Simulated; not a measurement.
### Question
CaS (rock salt, Fm-3m) is relaxed with DFT-PBE with PAW potentials. What lattice parameters of the conventional cell result?

### Answer
a = 5.712 Å.

### Question
Is it a metal or does it have a gap at this level?

### Answer
A gap of 2.38 eV, indirect.

Measured, for comparison: gap (eV) 4.43 [temperature not stated; as given in David Waroquiers, Aurélien Lherbier, Anna Miglio et al., Physical Review B (2013), arXiv:1302.6756] against 2.38; a (Å) 5.689 [room temperature; as given in M J Lucero, T M Henderson, G E Scuseria, Journal of Physics Condensed Matter (2012), arXiv:1111.4515] against 5.712. The calculation is for a static lattice.

The cell was relaxed with PBE under the symmetry of its start.

Potentials: the later of the program's two PAW sets.
